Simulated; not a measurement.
# CH₂Li (doublet): from Hartree-Fock to the top rungs at distance C1–H3 = 0.885 Å, 6-31G, part 2 of 2

Gaussian basis; 6-31G, core rule «outside noble gas», up to 2 orbitals frozen. Earlier steps stand in the parts before.

**9. CCSDTQ on ROHF**

Contents of in.yaml:

```yaml
crystal:
  periodic: [false, false, false]
  atoms:
    - {symbol: C, position_ang: [0.000000, 0.008232, 0.574259]}
    - {symbol: Li, position_ang: [0.000000, 0.008232, -1.334756]}
    - {symbol: H, position_ang: [0.000000, 0.713155, 1.109336]}
    - {symbol: H, position_ang: [0.000000, -0.867928, 1.239314]}
basis:
  gaussian: {orbitals: 6-31G}
magnetization: {spin_polarized: false, initial_magnetization: 1}
correlation: {method: ccsdtq, electrons: outside_noble_gas}
```

Launch:

```console
> dft run in.yaml --threads 1 --pin off --events-out ev --progress --plain --max-ram 2393MiB
```

The program printed:

```text
Functional definition: HF
  name "HF"
  cite "Fock, Z. Phys. 61, 126 (1930) doi:10.1007/BF01340294"
  parent pbe
  exchange = exact_x
  correlation = 0
491 factors; integrals over basis functions are off by at most 1.6e-7 eV
mean field evaluation 1: about -1259.5544 eV, gradient 2.1e1 eV
mean field evaluation 2: about -1259.5677 eV, gradient 2.1e1 eV
mean field evaluation 4: about -1260.7090 eV, gradient 6.8e0 eV
mean field evaluation 8: about -1260.9212 eV, gradient 5.2e-2 eV
mean field evaluation 16: about -1260.7806 eV, gradient 2.7e0 eV
mean field evaluation 32: about -1258.6638 eV, gradient 1.2e-4 eV
mean field evaluation 64: about -1258.1190 eV, gradient 3.3e-4 eV
mean field -1260.92057520 eV, -46.3379764559 hartree, gradient 5.6e-6 eV, S^2 0.750000; 2 other end points of the search recorded, 0 dependent functions left out
mean field evaluation 96: about -1257.4750 eV, gradient 2.9e0 eV
determinant -1260.92057520 eV, -46.3379764559 hartree, with singles and doubles -1263.45062738 eV, -46.4309541588 hartree
determinant -1258.66375926 eV, -46.2550399999 hartree, with singles and doubles -1260.85419795 eV, -46.3355371371 hartree
determinant -1258.11903594 eV, -46.2350217869 hartree, with singles and doubles -1260.81705505 eV, -46.3341721607 hartree
2 core orbitals not correlated: weight in the atoms' cores, before any rotation towards them, 1.000 or more for the frozen orbitals, at most 0.000 for the correlated occupied ones
reference -1260.92057520 eV, -46.3379764559 hartree; 4, 3 occupied and 16, 17 virtual orbitals, 491 factors
second order -2.07194533 eV of doubles, -0.02835334 eV of singles
cycle   1  -2.38207320 eV  change   -2.8e-1 eV  update   5.3e-2
cycle   2  -2.53796353 eV  change   -1.6e-1 eV  update   2.4e-2
cycle   3  -2.58632278 eV  change   -4.8e-2 eV  update   1.6e-2
cycle   4  -2.58308776 eV  change    3.2e-3 eV  update   7.4e-3
cycle   5  -2.58302460 eV  change    6.3e-5 eV  update   5.1e-3
cycle   6  -2.58565166 eV  change   -2.6e-3 eV  update   2.9e-3
cycle   7  -2.58553096 eV  change    1.2e-4 eV  update   2.1e-3
cycle   8  -2.58570854 eV  change   -1.8e-4 eV  update   1.4e-3
cycle   9  -2.58658401 eV  change   -8.8e-4 eV  update   1.1e-3
cycle  10  -2.58644283 eV  change    1.4e-4 eV  update   6.9e-4
cycle  11  -2.58654666 eV  change   -1.0e-4 eV  update   7.7e-4
cycle  12  -2.58657406 eV  change   -2.7e-5 eV  update   3.9e-4
cycle  13  -2.58655919 eV  change    1.5e-5 eV  update   1.6e-4
cycle  14  -2.58657872 eV  change   -2.0e-5 eV  update   7.0e-5
cycle  15  -2.58659190 eV  change   -1.3e-5 eV  update   2.8e-5
cycle  16  -2.58659559 eV  change   -3.7e-6 eV  update   8.4e-6
cycle  17  -2.58659590 eV  change   -3.0e-7 eV  update   4.7e-6
cycle  18  -2.58659537 eV  change    5.3e-7 eV  update   2.9e-6
cycle  19  -2.58659494 eV  change    4.3e-7 eV  update   1.5e-6
cycle  20  -2.58659497 eV  change   -3.2e-8 eV  update   1.0e-6
cycle  21  -2.58659520 eV  change   -2.3e-7 eV  update   7.3e-7
Total energy: -1263.50717039 eV, -46.4330320761 hartree
```

Run time: 20 s. Hardware: 1 thread of Arm Neoverse V1, shared host.

From the report: correlation -2.5866 eV; T1 0.025; largest double amplitude 0.03.

**10. CASSCF and MRCISD+Q, 3 electrons in 3 orbitals**

in.yaml, as its differences from that of step 9:

```diff
@@ -10,2 +10,2 @@
 magnetization: {spin_polarized: false, initial_magnetization: 1}
-correlation: {method: ccsdtq, electrons: outside_noble_gas}
+correlation: {method: fic_mrcisd_q, electrons: outside_noble_gas, active_space: {window: {electrons: 3, orbitals: 3}}}
```

The command is unchanged.

The program printed:

```text
Functional definition: HF
  name "HF"
  cite "Fock, Z. Phys. 61, 126 (1930) doi:10.1007/BF01340294"
  parent pbe
  exchange = exact_x
  correlation = 0
317 factors; integrals over basis functions are off by at most 2.7e-4 eV
mean field evaluation 1: about -1259.5544 eV, gradient 2.1e1 eV
mean field evaluation 2: about -1259.5677 eV, gradient 2.1e1 eV
mean field evaluation 4: about -1260.7090 eV, gradient 6.8e0 eV
mean field evaluation 8: about -1260.9212 eV, gradient 5.2e-2 eV
mean field -1260.92057691 eV, -46.3379765190 hartree, gradient 5.6e-6 eV, S^2 0.750000; 0 other end points of the search recorded, 0 dependent functions left out
reference -1260.92057691 eV, -46.3379765190 hartree; 6, 5 occupied and 16, 17 virtual orbitals, 317 factors
state -1261.37577394 eV, -46.3547047010 hartree
contracted CI cycle   1: correlation 0.00000000 eV, 0.0000000000 hartree, residual 1.12e1 eV
contracted CI cycle   2: correlation -1.91606576 eV, -0.0704141179 hartree, residual 2.17e0 eV
contracted CI cycle   3: correlation -2.01168189 eV, -0.0739279457 hartree, residual 6.73e-1 eV
contracted CI cycle   4: correlation -2.02365657 eV, -0.0743680074 hartree, residual 2.36e-1 eV
contracted CI cycle   5: correlation -2.02542237 eV, -0.0744328992 hartree, residual 1.11e-1 eV
contracted CI cycle   6: correlation -2.02578630 eV, -0.0744462732 hartree, residual 5.13e-2 eV
contracted CI cycle   7: correlation -2.02585427 eV, -0.0744487712 hartree, residual 1.96e-2 eV
contracted CI cycle   8: correlation -2.02586355 eV, -0.0744491122 hartree, residual 7.45e-3 eV
contracted CI cycle   9: correlation -2.02586491 eV, -0.0744491621 hartree, residual 2.79e-3 eV
contracted CI cycle  10: correlation -2.02586509 eV, -0.0744491690 hartree, residual 9.87e-4 eV
state -1261.37577394 eV, -46.3547047010 hartree; corrected -1263.49371424 eV, -46.4325375714 hartree
state -1261.26876363 eV, -46.3507721447 hartree
contracted CI cycle   1: correlation 0.00000000 eV, 0.0000000000 hartree, residual 1.16e1 eV
contracted CI cycle   2: correlation -2.01745450 eV, -0.0741400853 hartree, residual 2.40e0 eV
contracted CI cycle   3: correlation -2.12205893 eV, -0.0779842272 hartree, residual 6.03e-1 eV
contracted CI cycle   4: correlation -2.13013631 eV, -0.0782810656 hartree, residual 1.80e-1 eV
contracted CI cycle   5: correlation -2.13086304 eV, -0.0783077724 hartree, residual 5.48e-2 eV
contracted CI cycle   6: correlation -2.13094436 eV, -0.0783107608 hartree, residual 2.20e-2 eV
contracted CI cycle   7: correlation -2.13095601 eV, -0.0783111890 hartree, residual 7.54e-3 eV
contracted CI cycle   8: correlation -2.13095740 eV, -0.0783112401 hartree, residual 2.38e-3 eV
contracted CI cycle   9: correlation -2.13095753 eV, -0.0783112449 hartree, residual 7.70e-4 eV
state -1261.26876363 eV, -46.3507721447 hartree; corrected -1263.49158108 eV, -46.4324591793 hartree
state -1261.37577394 eV, -46.3547047010 hartree; corrected -1263.49371424 eV, -46.4325375714 hartree
Total energy: -1263.49371424 eV, -46.4325375714 hartree
```

Wall time 0.48 s (1 thread of Arm Neoverse V1, shared host).

From the report: 5 determinants; active occupations 1.98, 1.00, 0.02.

**11. CASSCF and NEVPT2, 3 electrons in 3 orbitals**

in.yaml, as its differences from that of step 10:

```diff
@@ -10,2 +10,2 @@
 magnetization: {spin_polarized: false, initial_magnetization: 1}
-correlation: {method: fic_mrcisd_q, electrons: outside_noble_gas, active_space: {window: {electrons: 3, orbitals: 3}}}
+correlation: {method: sc_nevpt2, electrons: outside_noble_gas, active_space: {window: {electrons: 3, orbitals: 3}}}
```

The command is unchanged.

The program printed:

```text
Functional definition: HF
  name "HF"
  cite "Fock, Z. Phys. 61, 126 (1930) doi:10.1007/BF01340294"
  parent pbe
  exchange = exact_x
  correlation = 0
317 factors; integrals over basis functions are off by at most 2.7e-4 eV
mean field evaluation 1: about -1259.5544 eV, gradient 2.1e1 eV
mean field evaluation 2: about -1259.5677 eV, gradient 2.1e1 eV
mean field evaluation 4: about -1260.7090 eV, gradient 6.8e0 eV
mean field evaluation 8: about -1260.9212 eV, gradient 5.2e-2 eV
mean field -1260.92057691 eV, -46.3379765190 hartree, gradient 5.6e-6 eV, S^2 0.750000; 0 other end points of the search recorded, 0 dependent functions left out
reference -1260.92057691 eV, -46.3379765190 hartree; 6, 5 occupied and 16, 17 virtual orbitals, 317 factors
state -1261.37577394 eV, -46.3547047010 hartree
state -1261.37577394 eV, -46.3547047010 hartree; corrected -1263.08881884 eV, -46.4176579401 hartree
state -1261.26876363 eV, -46.3507721447 hartree
state -1261.26876363 eV, -46.3507721447 hartree; corrected -1263.12732450 eV, -46.4190729968 hartree
state -1261.26876363 eV, -46.3507721447 hartree; corrected -1263.12732450 eV, -46.4190729968 hartree
the orbitals are reached from a further start. From the first start the search ends at -1261.37577269 eV, -46.3547046553 hartree
WARN: the results are in doubt because another end's mean lies 0.107 eV lower, and its corrected mean 0.039 eV higher
Total energy: -1263.12732450 eV, -46.4190729968 hartree
In doubt: another end's mean lies 0.107 eV lower, and its corrected mean 0.039 eV higher
```

It took 0.24 s on 1 thread of Arm Neoverse V1, shared host.

From the report: 5 determinants; active occupations 1.98, 1.00, 0.02. Mind the lines of doubt at the end of the log.

**12. Full CI**

in.yaml, as its differences from that of step 11:

```diff
@@ -10,2 +10,2 @@
 magnetization: {spin_polarized: false, initial_magnetization: 1}
-correlation: {method: sc_nevpt2, electrons: outside_noble_gas, active_space: {window: {electrons: 3, orbitals: 3}}}
+correlation: {method: fci, electrons: outside_noble_gas}
```

Same command.

The program printed:

```text
Functional definition: HF
  name "HF"
  cite "Fock, Z. Phys. 61, 126 (1930) doi:10.1007/BF01340294"
  parent pbe
  exchange = exact_x
  correlation = 0
491 factors; integrals over basis functions are off by at most 1.6e-7 eV
mean field evaluation 1: about -1259.5544 eV, gradient 2.1e1 eV
mean field evaluation 2: about -1259.5677 eV, gradient 2.1e1 eV
mean field evaluation 4: about -1260.7090 eV, gradient 6.8e0 eV
mean field evaluation 8: about -1260.9212 eV, gradient 5.2e-2 eV
mean field -1260.92057520 eV, -46.3379764559 hartree, gradient 5.6e-6 eV, S^2 0.750000; 0 other end points of the search recorded, 0 dependent functions left out
mean field evaluation 16: about -1259.5126 eV, gradient 1.6e1 eV
mean field evaluation 32: about -1257.7171 eV, gradient 1.1e0 eV
2 core orbitals not correlated: weight in the atoms' cores, before any rotation towards them, 1.000 or more for the frozen orbitals, at most 0.000 for the correlated occupied ones
reference -1260.92057520 eV, -46.3379764559 hartree; 4, 3 occupied and 16, 17 virtual orbitals, 491 factors
state -1263.50727284 eV, -46.4330358409 hartree
Total energy: -1263.50727284 eV, -46.4330358409 hartree
```

Wall time 21 s (1 thread of Arm Neoverse V1, shared host); peak memory 0.4 GiB.

From the report: 2,741,268 determinants, symmetry A''.

**13. Natural occupations**

Natural occupations of the FCI state about the gap (report; correlated orbitals 1 to 10): 1.980, 1.967, 1.955, 0.987, 0.035, 0.026, 0.014, 0.014, 0.009, 0.005. The count of effectively unpaired electrons, Σ n²(2 − n)², is 1.02; a single determinant of this spin has 1.

**14. The ladder**

The yardstick is full CI for this spin, exact in this basis with these frozen cores. Rows without a time come out of other runs: HF, MP2 and CCSD of CCSD(T), CCSDT of CCSDT(Q), CASSCF and MRCISD of the multireference runs. The times of RCCSD(T), UCCSD(T) include forces.

```csv
method,energy from the lowest ROHF (meV),from FCI (meV),time
ROHF,0.0,+2586.7,
UHF,-52.8,+2533.9,
RMP2,-2100.3,+486.4,
UMP2,-2112.2,+474.5,
CISD,-2444.7,+142.0,0.36 s
RCCSD,-2531.6,+55.1,
UCCSD,-2532.2,+54.5,
RCCSD(T),-2574.3,+12.4,0.69 s
UCCSD(T),-2574.5,+12.2,0.78 s
BCCD(T),-2573.1,+13.6,0.54 s
RCCSDT,-2583.2,+3.5,
UCCSDT,-2583.4,+3.3,
RCCSDT(Q),-2586.5,+0.2,2.4 s
UCCSDT(Q),-2587.1,-0.4,2.4 s
RCCSDTQ,-2586.6,+0.1,20 s
CASSCF pair,-455.2,+2131.5,
MRCISD pair,-2481.1,+105.6,
MRCISD+Q pair,-2573.1,+13.6,0.48 s
FCI,-2586.7,0,21 s
```

Among the levels timed on like hardware and quicker than the yardstick, those that no quicker one beats, quickest first: CISD (0.36 s, +142.0 meV); MRCISD+Q pair (0.48 s, +13.6 meV); RCCSD(T) (0.69 s, +12.4 meV); UCCSD(T) (0.78 s, +12.2 meV); UCCSDT(Q) (2.4 s, -0.4 meV); RCCSDT(Q) (2.4 s, +0.2 meV); RCCSDTQ (20 s, +0.1 meV). 

Not comparable, so not listed: CASSCF and NEVPT2, 3 electrons in 3 orbitals (they don't share determinant, frozen orbitals or solution with the rows shown, or repeat one).

**15. Summary of results**

The summary covers parts 1 to 2.

| quantity | value |
| --- | --- |
| FCI from the ROHF energy | -2.5867 eV |
| RMP2 from FCI | +486.4 meV |
| UMP2 from FCI | +474.5 meV |
| RCCSD from FCI | +55.1 meV |
| RCCSD(T) from FCI | +12.4 meV |
| UCCSD(T) from FCI | +12.2 meV |
| RCCSDT(Q) from FCI | +0.2 meV |
| UCCSDT(Q) from FCI | -0.4 meV |
| MRCISD+Q pair from FCI | +13.6 meV |
| levels within 1 kcal/mol (43 meV) | RCCSD(T), UCCSD(T), BCCD(T), RCCSDT, UCCSDT, RCCSDT(Q), UCCSDT(Q), RCCSDTQ, MRCISD+Q pair |
| T1 diagnostic | 0.025 |
| effectively unpaired electrons | 1.02 |

What this shows: RCCSD(T) misses by +12.4 meV, 0.5 % of the correlation energy. One determinant dominates. These misses are within one basis, not against nature; the frozen cores of restricted and unrestricted runs differ, which can shift their rows.

Levels on UHF freeze UHF's core orbitals, full CI those of ROHF, so the U rows can settle a little off it for that reason alone.

